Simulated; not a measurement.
# Ladder of methods for the magnetic moment of rutile MnF₂

Reference value: 5 μB (measured, temperature not stated, site moment of the metal atom, antiferromagnet; as tabulated in Tekliye and Gautam (2024), arXiv:2401.10832).

```json
[
 {"level (code)": "LDA", "value (μB)": "4.01", "cell (Å³/atom)": "12.17", "difference (μB)": "-0.99"},
 {"level (code)": "BLYP", "value (μB)": "4.13", "cell (Å³/atom)": "13.11", "difference (μB)": "-0.87"},
 {"level (code)": "PBE", "value (μB)": "4.17", "cell (Å³/atom)": "13.49", "difference (μB)": "-0.83"},
 {"level (code)": "PBEsol", "value (μB)": "4.10", "cell (Å³/atom)": "12.85", "difference (μB)": "-0.90"},
 {"level (code)": "RPBE", "value (μB)": "4.15", "cell (Å³/atom)": "13.11", "difference (μB)": "-0.85"},
 {"level (code)": "r²SCAN", "value (μB)": "4.22", "cell (Å³/atom)": "13.00", "difference (μB)": "-0.78"},
 {"level (code)": "B3LYP (VWN-RPA form)", "value (μB)": "4.24", "cell (Å³/atom)": "13.11", "difference (μB)": "-0.76"},
 {"level (code)": "HSE06", "value (μB)": "4.28", "cell (Å³/atom)": "13.25", "difference (μB)": "-0.72"},
 {"level (code)": "PBE0", "value (μB)": "4.26", "cell (Å³/atom)": "13.11", "difference (μB)": "-0.74"},
 {"level (code)": "r²SCAN0", "value (μB)": "4.29", "cell (Å³/atom)": "13.11", "difference (μB)": "-0.71"},
 {"level (code)": "Hartree–Fock", "value (μB)": "4.41", "cell (Å³/atom)": "13.11", "difference (μB)": "-0.59"}
]
```

Closest of these to the reference: Hartree–Fock (-0.59 μB). LDA (-0.99 μB) misses by most. No level tried lands within 0.2 μB. These gaps are not the levels' errors alone: the sphere about each Mn leaves out part of its spin density, so even a fully high-spin d⁵ ion reads below 5 μB. With LDA, for instance, the sphere gives 4.01 μB and a smoother division of space between the atoms 4.18 μB. The order of the levels therefore doesn't show which is the most accurate. It reflects how strongly each localises the spin on Mn, but also the cell, which differs between rows: close pairs such as HSE06 and PBE0, or PBE and RPBE, can't be ranked from this table. All 11 levels lie below the reference.

Computed moments are spin moments: for ferromagnetic elements the cell's total per atom, else within a sphere about the site; measured ones can hold an orbital part. Other magnetic orders were not compared. Spin-polarised runs: LDA (opposed moments), BLYP (opposed moments), PBE (opposed moments), PBEsol (opposed moments), RPBE (opposed moments), r²SCAN (opposed moments), B3LYP (VWN-RPA form) (opposed moments), HSE06 (opposed moments), PBE0 (opposed moments), r²SCAN0 (opposed moments), Hartree–Fock (opposed moments). Values are at the measured cell (atoms relaxed with PBEsol); LDA at the level's own equilibrium cell; PBE at the level's own relaxed cell; PBEsol at the level's own equilibrium cell; r²SCAN at the level's own equilibrium cell; HSE06 at the level's own equilibrium cell. Cutoffs and k meshes differ between the levels. The program's density-functional and Hartree–Fock values are scalar-relativistic unless marked +SOC, with PAW data made under PBE.

Differences are worked out from the printed values.

The program is a code for electronic structure.
